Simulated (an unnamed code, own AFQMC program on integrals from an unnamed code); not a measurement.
# BF (triplet): quantum Monte Carlo beside coupled cluster as a fragment species, def2-TZVP, part 2 of 2

unnamed code, Gaussian basis, and an in-house AFQMC program on its integrals; all values are calculated; def2-TZVP, frozen cores. The steps go on from the part before.

### 9 CCSDT(Q) on UHF

File in.yaml:

```yaml
crystal:
  periodic: [false, false, false]
  atoms:
    - {symbol: B, position_ang: [0.037435, -0.022252, 0.018191]}
    - {symbol: F, position_ang: [-1.010765, 0.581382, -0.493381]}
basis:
  gaussian: {orbitals: def2-TZVP}
magnetization: {spin_polarized: true, initial_magnetization: 2}
correlation: {method: ccsdt_q, electrons: outside_noble_gas}
```

Started as:

```sh
dft run in.yaml --threads 1 --pin off --events-out ev --progress --plain --max-ram 16896MiB --backend cuda --devices 0, --max-vram 18GiB
```

Standard output:

```text
Functional definition: HF
  name "HF"
  cite "Fock, Z. Phys. 61, 126 (1930) doi:10.1007/BF01340294"
  parent pbe
  exchange = exact_x
  correlation = 0
723 factors; integrals over basis functions are off by at most 2.0e-7 eV
mean field evaluation 1: about -3373.9335 eV, gradient 1.5e1 eV
mean field evaluation 2: about -3373.9372 eV, gradient 1.5e1 eV
mean field evaluation 4: about -3375.8888 eV, gradient 3.6e0 eV
mean field evaluation 8: about -3376.0813 eV, gradient 2.0e-1 eV
mean field evaluation 16: about -3376.0406 eV, gradient 1.5e0 eV
mean field evaluation 32: about -3376.0189 eV, gradient 1.7e0 eV
mean field -3376.08189323 eV, -124.0687211856 hartree, gradient 5.5e-6 eV, S^2 2.003074; 2 other end points of the search recorded, 0 dependent functions left out
2 core orbitals not correlated: weight in the atoms' cores, before any rotation towards them, 1.000 or more for the frozen orbitals, at most 0.000 for the correlated occupied ones
reference -3376.08189323 eV, -124.0687211856 hartree; 6, 4 occupied and 54, 56 virtual orbitals, 723 factors
second order -7.91753856 eV of doubles, -0.00000000 eV of singles
cycle   1  -7.82045807 eV  change    9.7e-2 eV  update   7.5e-2
cycle   2  -8.12086517 eV  change   -3.0e-1 eV  update   3.9e-2
cycle   3  -8.32869778 eV  change   -2.1e-1 eV  update   1.8e-2
cycle   4  -8.31176498 eV  change    1.7e-2 eV  update   6.8e-3
cycle   5  -8.29019999 eV  change    2.2e-2 eV  update   3.6e-3
cycle   6  -8.29384899 eV  change   -3.6e-3 eV  update   1.6e-3
cycle   7  -8.29778290 eV  change   -3.9e-3 eV  update   6.7e-4
cycle   8  -8.29779866 eV  change   -1.6e-5 eV  update   3.7e-4
cycle   9  -8.29699191 eV  change    8.1e-4 eV  update   1.9e-4
cycle  10  -8.29731039 eV  change   -3.2e-4 eV  update   8.1e-5
cycle  11  -8.29711995 eV  change    1.9e-4 eV  update   4.2e-5
cycle  12  -8.29717549 eV  change   -5.6e-5 eV  update   1.8e-5
cycle  13  -8.29717273 eV  change    2.8e-6 eV  update   9.9e-6
cycle  14  -8.29717667 eV  change   -3.9e-6 eV  update   4.1e-6
cycle  15  -8.29717959 eV  change   -2.9e-6 eV  update   1.8e-6
cycle  16  -8.29717883 eV  change    7.6e-7 eV  update   7.9e-7
cycle  17  -8.29717842 eV  change    4.1e-7 eV  update   3.0e-7
perturbative correction -0.00962173 eV, -0.0003535919 hartree
Total energy: -3384.38869337 eV, -124.3739904603 hartree
```

Run time: 11 s. Hardware: 1 × NVIDIA H100 80GB HBM3 with 1 thread of AMD EPYC 7R13 (Zen 3), shared host; peak host memory 1.6 GiB.

From the report: ⟨S²⟩ of the determinant 2.003 (pure triplet: 2.00); correlation -8.3068 eV; T1 0.017; largest double amplitude 0.03.

### 10 CCSD(T) on UHF

File in.yaml:

```yaml
crystal:
  periodic: [false, false, false]
  atoms:
    - {symbol: B, position_ang: [0.037435, -0.022252, 0.018191]}
    - {symbol: F, position_ang: [-1.010765, 0.581382, -0.493381]}
basis:
  gaussian: {orbitals: def2-TZVPP}
magnetization: {spin_polarized: true, initial_magnetization: 2}
correlation: {method: ccsd_t, electrons: outside_noble_gas}
```

Launched as before.

Standard output:

```text
Functional definition: HF
  name "HF"
  cite "Fock, Z. Phys. 61, 126 (1930) doi:10.1007/BF01340294"
  parent pbe
  exchange = exact_x
  correlation = 0
407 factors; integrals over basis functions are off by at most 1.8e-3 eV
mean field evaluation 1: about -3373.9347 eV, gradient 1.5e1 eV
mean field evaluation 2: about -3373.9379 eV, gradient 1.5e1 eV
mean field evaluation 4: about -3375.8889 eV, gradient 3.6e0 eV
mean field evaluation 8: about -3376.0813 eV, gradient 2.0e-1 eV
mean field evaluation 16: about -3376.0412 eV, gradient 1.5e0 eV
mean field evaluation 32: about -3376.0178 eV, gradient 1.7e0 eV
mean field -3376.08188353 eV, -124.0687208291 hartree, gradient 4.2e-6 eV, S^2 2.003074; 2 other end points of the search recorded, 0 dependent functions left out
2 core orbitals not correlated: weight in the atoms' cores, before any rotation towards them, 1.000 or more for the frozen orbitals, at most 0.000 for the correlated occupied ones
reference -3376.08188353 eV, -124.0687208291 hartree; 6, 4 occupied and 54, 56 virtual orbitals, 407 factors
second order -7.91752372 eV of doubles, -0.00000000 eV of singles
cycle   1  -7.82045172 eV  change    9.7e-2 eV  update   6.5e-2
cycle   2  -7.99714297 eV  change   -1.8e-1 eV  update   2.0e-2
cycle   3  -8.05212196 eV  change   -5.5e-2 eV  update   1.3e-2
cycle   4  -8.04452287 eV  change    7.6e-3 eV  update   3.4e-3
cycle   5  -8.04362381 eV  change    9.0e-4 eV  update   1.4e-3
cycle   6  -8.04430116 eV  change   -6.8e-4 eV  update   3.3e-4
cycle   7  -8.04429367 eV  change    7.5e-6 eV  update   1.4e-4
cycle   8  -8.04427815 eV  change    1.6e-5 eV  update   5.2e-5
cycle   9  -8.04428931 eV  change   -1.1e-5 eV  update   2.0e-5
cycle  10  -8.04428460 eV  change    4.7e-6 eV  update   6.3e-6
perturbative correction -0.24391317 eV, -0.0089636437 hartree
Total energy: -3384.37008130 eV, -124.3733064793 hartree
```

Run time: 4.9 s. Hardware: 1 × NVIDIA H100 80GB HBM3 with 1 thread of AMD EPYC 7R13 (Zen 3), shared host; peak host memory 1.6 GiB.

From the report: ⟨S²⟩ of the determinant 2.003 (pure triplet: 2.00); correlation -8.2882 eV; T1 0.017; largest double amplitude 0.02.

### 11 CCSD(T) on UHF

in.yaml: that of step 10 with these lines changed.

```diff
@@ -6,3 +6,3 @@
 basis:
-  gaussian: {orbitals: def2-TZVPP}
+  gaussian: {orbitals: "def2-QZVPP.json"}
 magnetization: {spin_polarized: true, initial_magnetization: 2}
```

The command is unchanged.

Standard output:

```text
Functional definition: HF
  name "HF"
  cite "Fock, Z. Phys. 61, 126 (1930) doi:10.1007/BF01340294"
  parent pbe
  exchange = exact_x
  correlation = 0
711 factors; integrals over basis functions are off by at most 1.0e-3 eV
mean field evaluation 1: about -3373.9885 eV, gradient 1.6e1 eV
mean field evaluation 2: about -3373.9897 eV, gradient 1.6e1 eV
mean field evaluation 4: about -3376.0385 eV, gradient 3.6e0 eV
mean field evaluation 8: about -3376.2438 eV, gradient 2.1e-1 eV
mean field evaluation 16: about -3376.2024 eV, gradient 1.5e0 eV
mean field evaluation 32: about -3376.1320 eV, gradient 2.1e0 eV
mean field -3376.24452133 eV, -124.0746976583 hartree, gradient 2.8e-6 eV, S^2 2.003042; 2 other end points of the search recorded, 0 dependent functions left out
2 core orbitals not correlated: weight in the atoms' cores, before any rotation towards them, 1.000 or more for the frozen orbitals, at most 0.000 for the correlated occupied ones
reference -3376.24452133 eV, -124.0746976583 hartree; 6, 4 occupied and 106, 108 virtual orbitals, 711 factors
second order -8.67231745 eV of doubles, -0.00000000 eV of singles
cycle   1  -8.50597167 eV  change    1.7e-1 eV  update   6.4e-2
cycle   2  -8.68803497 eV  change   -1.8e-1 eV  update   2.0e-2
cycle   3  -8.74257717 eV  change   -5.5e-2 eV  update   1.3e-2
cycle   4  -8.73353503 eV  change    9.0e-3 eV  update   3.3e-3
cycle   5  -8.73273012 eV  change    8.0e-4 eV  update   1.4e-3
cycle   6  -8.73351351 eV  change   -7.8e-4 eV  update   3.3e-4
cycle   7  -8.73349389 eV  change    2.0e-5 eV  update   1.4e-4
cycle   8  -8.73348572 eV  change    8.2e-6 eV  update   5.0e-5
cycle   9  -8.73349664 eV  change   -1.1e-5 eV  update   2.0e-5
cycle  10  -8.73349050 eV  change    6.1e-6 eV  update   6.3e-6
perturbative correction -0.29008206 eV, -0.0106603189 hartree
Total energy: -3385.26809389 eV, -124.4063078332 hartree
```

It took 6 s on 1 × NVIDIA H100 80GB HBM3 with 1 thread of AMD EPYC 7R13 (Zen 3), shared host; peak host memory 1.6 GiB.

From the report: ⟨S²⟩ of the determinant 2.003 (pure triplet: 2.00); correlation -9.0236 eV; T1 0.016; largest double amplitude 0.02.

### 12 Phaseless AFQMC, CISD trial on UHF

It reads the integrals that the CCSD(T) run on this determinant wrote.

Started as:

```sh
afqmc ham --method phaseless --trial cisd --walkers 4000 --populations 20 --least-time 60 --time-step 0.005 --steps-per-block 50 --equilibration-blocks 28 --max-blocks 4000 --target-error 0.00019 --factor-cut 1e-05 --start spin_pure --seed 3908 --release-times 0.24,0.51,0.99,1.62,2.4 --release-step 0.03 --release-every 3 --taylor-order 6
```

Standard output:

```text
orbitals 60  electrons 6 4  factors 407 of 407
reference energy -124.06872083 Eh
CCSD correlation -0.29562222 Eh in 10 cycles, weight of the determinant in the CISD state 0.9342
energy of the start -124.364326 Eh
 block  time / (1/Eh)  mean weight  energy / Eh
     1     0.250  0.9998  -124.365807
     2     0.500  1.0007  -124.369378
     3     0.750  1.0004  -124.371481
     4     1.000  1.0000  -124.372482
     5     1.250  1.0002  -124.373098
     6     1.500  0.9997  -124.372939
     7     1.750  1.0002  -124.373015
     8     2.000  0.9998  -124.373112
     9     2.250  0.9998  -124.373760
    10     2.500  1.0002  -124.373555
    11     2.750  1.0000  -124.373700
    12     3.000  0.9995  -124.373350
    13     3.250  0.9997  -124.373322
    14     3.500  1.0005  -124.373715
    15     3.750  0.9998  -124.374570
    16     4.000  1.0001  -124.373378
    17     4.250  0.9994  -124.372910
    18     4.500  0.9993  -124.374584
    19     4.750  1.0004  -124.372708
    20     5.000  0.9996  -124.373226
    21     5.250  1.0005  -124.373362
    22     5.500  0.9997  -124.374058
    23     5.750  0.9998  -124.374055
    24     6.000  0.9996  -124.374679
    25     6.250  0.9996  -124.373510
    26     6.500  1.0002  -124.373426
    27     6.750  0.9999  -124.374201
    28     7.000  1.0002  -124.373569
    29     7.250  1.0000  -124.373876
    30     7.500  1.0001  -124.374574
    31     7.750  0.9998  -124.373901
    32     8.000  1.0004  -124.374582
    33     8.250  1.0004  -124.374461
    34     8.500  1.0004  -124.373880
    35     8.750  0.9998  -124.374950
    36     9.000  1.0001  -124.374457
    37     9.250  1.0001  -124.374550
    38     9.500  1.0001  -124.375500
    39     9.750  1.0007  -124.373304
    40    10.000  1.0001  -124.373888
    41    10.250  0.9997  -124.373716
    42    10.500  1.0000  -124.374803
    43    10.750  1.0001  -124.374582
    44    11.000  1.0003  -124.374387
    45    11.250  1.0001  -124.374809
    46    11.500  1.0002  -124.373357
    47    11.750  0.9995  -124.374781
    48    12.000  0.9997  -124.373688
    49    12.250  1.0000  -124.373882
    50    12.500  1.0000  -124.373263
    51    12.750  1.0001  -124.373821
    52    13.000  1.0004  -124.374700
    53    13.250  0.9996  -124.374198
    54    13.500  0.9996  -124.374032
    55    13.750  1.0005  -124.374093
    56    14.000  0.9995  -124.374765
    57    14.250  0.9997  -124.374216
    58    14.500  1.0002  -124.374971
    59    14.750  1.0002  -124.373496
    60    15.000  0.9998  -124.374354
    61    15.250  0.9996  -124.373984
    62    15.500  1.0001  -124.375136
    63    15.750  1.0000  -124.373786
    64    16.000  0.9993  -124.373557
    65    16.250  1.0002  -124.373432
    66    16.500  0.9998  -124.374050
    67    16.750  1.0000  -124.373836
    68    17.000  1.0001  -124.373288
    69    17.250  1.0002  -124.374411
    70    17.500  1.0001  -124.373654
    71    17.750  1.0003  -124.373910
    72    18.000  0.9996  -124.373502
    73    18.250  1.0007  -124.373995
    74    18.500  0.9993  -124.373953
    75    18.750  1.0001  -124.375311
    76    19.000  1.0000  -124.375605
    77    19.250  0.9998  -124.374667
    78    19.500  0.9998  -124.373980
error from the spread of 20 populations
released: time / (1/Eh)  energy / Eh  error  mean overlap
  0.24  -124.374089  0.000100  0.9969
  0.51  -124.373964  0.000114  0.9899
  0.99  -124.374041  0.000139  0.9786
  1.62  -124.374123  0.000163  0.9766
  2.40  -124.373941  0.000253  0.9638
energy -124.374198 +/- 0.000124 Eh
```

Energy -3384.3943 ± 0.0034 eV. Caveats: constraint bias not in the error.

### 13 AFQMC on the ladder

On the UHF determinant, counted from CCSDT(Q) (a yardstick, not exact):

| level | energy (eV) | from CCSDT(Q) (kcal/mol) | statistical error (kcal/mol) |
| --- | --- | --- | --- |
| HF | -3376.0819 | +191.56 |  |
| MP2 | -3383.9994 | +8.98 |  |
| CCSD | -3384.1262 | +6.05 |  |
| CCSD(T) | -3384.3701 | +0.43 |  |
| CCSDT(Q) | -3384.3887 | 0.00 |  |
| Phaseless AFQMC, CISD trial, step 0.005, 4000 walkers | -3384.3943 | -0.13 | 0.08 |

The functionals' totals stand on their own zeros and serve differences with other points: PBE -3386.669 eV; r2SCAN -3388.940 eV; PBE0 -3386.799 eV; B3LYP -3390.409 eV; wB97M-V -3389.209 eV; B2PLYP -3388.224 eV.

### 14 Summary of results

What follows sums up all 2 parts.

```
                                        quantity                  value
                    CCSD(T) on UHF from CCSDT(Q)         +0.43 kcal/mol
Phaseless AFQMC, CISD trial on UHF from CCSDT(Q)  -0.13 ± 0.08 kcal/mol
```

What this shows: On UHF the phaseless walk with the CISD trial lies -0.13 kcal/mol from CCSDT(Q), within three error bars. Error bars are statistical and leave out the constraint, the time step and what remains of the start.
